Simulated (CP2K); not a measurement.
**PM3 run of PH3 (phosphine)**

What is the vertical ionisation energy of PH3 (phosphine) at PM3? Input form: an ASE script.

The results are computed with CP2K 2026.2.

**What was measured.**

NIST CCCBDB quotes, for the gas: dipole moment 0.58 D.

The results are compared with them further down.

## Step 1: The molecule

PH3: 4 atoms, total charge 0, spin state singlet. SMILES: `P`. The shape is that of a PBE0-D4/def2-TZVP optimisation.

Bond lengths: P1–H2 1.420 Å, P1–H3 1.420 Å, P1–H4 1.420 Å. Angles: H2–P1–H3 93.1°, H2–P1–H4 93.1°, H3–P1–H4 93.1°.

## Step 2: Energy and gradient at PM3

Contents of calc.py:

```python
import numpy as np
from ase import Atoms
from ase.calculators.cp2k import CP2K

atoms = Atoms(['P', 'H', 'H', 'H'],
              positions=[(0.346000, -0.326500, -0.332800),
                         (0.630900, -0.034000, 1.027000),
                         (-1.005500, -0.663000, -0.057200),
                         (0.028700, 1.023500, -0.636900)])
atoms.set_cell([9.6, 9.7, 9.7])
atoms.center()
cp2k_input = """
&FORCE_EVAL
 METHOD Quickstep
 &DFT
  CHARGE 0
  MULTIPLICITY 1
  ! Quickstep
  &QS
   METHOD PM3
   EPS_DEFAULT 1.0E-10
   &SE
    &COULOMB
     CUTOFF [angstrom] 50
     RC_RANGE [angstrom] 0
    &END COULOMB
    &EXCHANGE
     CUTOFF [angstrom] 50
     RC_RANGE [angstrom] 0
    &END EXCHANGE
   &END SE
  &END QS
  ! isolated system
  &POISSON
   PERIODIC NONE
   POISSON_SOLVER ANALYTIC
  &END POISSON
  ! self-consistent field
  &SCF
   SCF_GUESS ATOMIC
   EPS_SCF 1.0E-07
   MAX_SCF 30
   &OT ON
    MINIMIZER DIIS
    PRECONDITIONER FULL_ALL
   &END OT
   &OUTER_SCF
    EPS_SCF 1.0E-07
    MAX_SCF 10
   &END OUTER_SCF
  &END SCF
  ! extra output
  &PRINT
   &MOMENTS
    PERIODIC F
    REFERENCE COM
    MAX_MOMENT 1
   &END MOMENTS
   &MO_CUBES
    NLUMO 3
    NHOMO -1
    WRITE_CUBE F
   &END MO_CUBES
   &HIRSHFELD OFF
   &END HIRSHFELD
  &END PRINT
 &END DFT
 ! structure
 &SUBSYS
 &END SUBSYS
&END FORCE_EVAL
"""
cp2k = CP2K(command="cp2k.psmp -s", label="mol", inp=cp2k_input, basis_set=None, basis_set_file=None, potential_file=None, pseudo_potential=None, xc=None, cutoff=None, max_scf=None, charge=None, uks=False,
            force_eval_method=None, print_level="LOW", poisson_solver=None, stress_tensor=False)
atoms.calc = cp2k
print("E / eV:", round(atoms.get_potential_energy(), 6))
forces = atoms.get_forces()
print(np.array2string(forces, precision=5, suppress_small=True))
print("largest force / (eV/A): %.4f" % np.linalg.norm(forces, axis=1).max())
```

Run with:

```sh
$ OMP_NUM_THREADS=1 python calc.py
```

Standard output:

```text
E / eV: -167.092328
[[-1.03657  0.97793  0.99779]
 [-0.00359 -0.25917 -0.76155]
 [ 0.7623   0.03546 -0.25402]
 [ 0.27787 -0.75422  0.01777]]
largest force / (eV/A): 1.7397
```

mol.out:

```text
CP2K| version string:                                       CP2K version 2026.2
 CP2K| Input file name                                                   mol.inp

[... 19 lines left out ...]
 *** WARNING in qs_kind_types.F:2264 :: Information provided in the input ***
[... 86 lines left out ...]
  Heat of formation [kcal/mol]:                                 3.27236625862473
[... 18 lines left out ...]
  *** SCF run converged in     1 steps ***
[... 11 lines left out ...]
  outer SCF iter =    2 RMS gradient =   0.30E-07 energy =         -6.1405303346
[... 3 lines left out ...]
 SE_DIPOLE| Moment [a.u.]           0.22776583      -0.21499211      -0.21900140
[... 3 lines left out ...]
 *** WARNING in qs_scf_post_se.F:140 :: Printing of MO cube files not ***
[... 28 lines left out ...]
 -------------------------------------------------------------------------------
```

Run time: 0.85 s. Hardware: 1 thread of Arm Neoverse V2, shared host.

## Step 3: The doublet cation at the same level

Contents of run.py:

```python
import numpy as np
from ase import Atoms
from ase.calculators.cp2k import CP2K

atoms = Atoms(['P', 'H', 'H', 'H'],
              positions=[(0.346000, -0.326500, -0.332800),
                         (0.630900, -0.034000, 1.027000),
                         (-1.005500, -0.663000, -0.057200),
                         (0.028700, 1.023500, -0.636900)])
atoms.set_cell([9.6, 9.7, 9.7])
atoms.center()
template = """
&FORCE_EVAL
 METHOD Quickstep
 &DFT
  CHARGE 1
  MULTIPLICITY 2
  LSD T
  &QS
   METHOD PM3
   EPS_DEFAULT 1.0E-10
   &SE
    &COULOMB
     CUTOFF [angstrom] 50
     RC_RANGE [angstrom] 0
    &END COULOMB
    &EXCHANGE
     CUTOFF [angstrom] 50
     RC_RANGE [angstrom] 0
    &END EXCHANGE
   &END SE
  &END QS
  &POISSON
   PERIODIC NONE
   POISSON_SOLVER ANALYTIC
  &END POISSON
  &SCF
   SCF_GUESS ATOMIC
   EPS_SCF 1.0E-07
   MAX_SCF 100
   ADDED_MOS 4
   &DIAGONALIZATION
    ALGORITHM STANDARD
   &END DIAGONALIZATION
   &MIXING
    METHOD DIRECT_P_MIXING
    ALPHA 0.4
   &END MIXING
  &END SCF
  &PRINT
   &MOMENTS
    PERIODIC F
    REFERENCE COM
    MAX_MOMENT 1
   &END MOMENTS
   &MO ON
    ENERGIES T
    OCCUPATION_NUMBERS T
    NDIGITS 6
    &EACH
     QS_SCF 0
    &END EACH
    ADD_LAST NUMERIC
   &END MO
   &HIRSHFELD OFF
   &END HIRSHFELD
  &END PRINT
 &END DFT
 # atoms, cell and kinds
 &SUBSYS
 &END SUBSYS
&END FORCE_EVAL
"""
calc = CP2K(command="cp2k.psmp -s", label="mol", inp=template, basis_set=None, basis_set_file=None, potential_file=None, pseudo_potential=None, xc=None, cutoff=None, max_scf=None, charge=None, uks=False,
            force_eval_method=None, print_level="LOW", poisson_solver=None, stress_tensor=False)
atoms.calc = calc
e = atoms.get_potential_energy()
f = atoms.get_forces()
print(f"energy = {e:.6f} eV")
print("forces (eV/angstrom):")
for s, v in zip(atoms.get_chemical_symbols(), f):
    print(f"{s:2s} {v[0]:10.5f} {v[1]:10.5f} {v[2]:10.5f}")
```

Run with:

```sh
$ OMP_NUM_THREADS=1 python run.py
```

Standard output:

```text
energy = -158.020637 eV
forces (eV/angstrom):
P    -3.63947    3.43447    3.50140
H     0.68440   -1.04356   -1.81645
H     1.84414   -0.59763   -1.04808
H     1.11093   -1.79328   -0.63687
```

mol.out:

```text
CP2K| version string:                                       CP2K version 2026.2
 CP2K| Input file name                                                   mol.inp

[... 19 lines left out ...]
 *** WARNING in qs_kind_types.F:2264 :: Information provided in the input ***
[... 17 lines left out ...]
 *** warning.                                                              ***
[... 70 lines left out ...]
  *** SCF run converged in    17 steps ***
[... 9 lines left out ...]
  Heat of formation [kcal/mol]:                               212.47054498236139
[... 30 lines left out ...]
 SE_DIPOLE| Moment [a.u.]          -0.30673916       0.28945129       0.29513214
[... 1 line left out ...]
 SE_DIPOLE| Derivative [a.u.]       0.00000000       0.00000000       0.00000000
[... 27 lines left out ...]
 -------------------------------------------------------------------------------
```

Run time: 0.71 s. Hardware: 1 thread of Arm Neoverse V2, shared host.

## Step 4: Outcome

Level: PM3.

| quantity | value |
| --- | --- |
| singlet PH3: total energy | -6.14053 Eh |
| singlet PH3: dipole moment | 0.97 D |
| singlet PH3: heat of formation | 3.3 kcal/mol |
| doublet cation: total energy | -5.80715 Eh |
| doublet cation: HOMO energy (highest over α and β) | -15.98 eV |
| doublet cation: LUMO energy (lowest over α and β) | -8.96 eV |
| doublet cation: heat of formation | 212.5 kcal/mol |
| vertical ionisation energy (to the doublet cation) | 9.072 eV |

What this shows: The vertical ionisation energy comes to 9.07 eV (875 kJ/mol). The measured dipole moment is 0.58 D (NIST CCCBDB); the computed value is 0.39 D (67 %) too high.
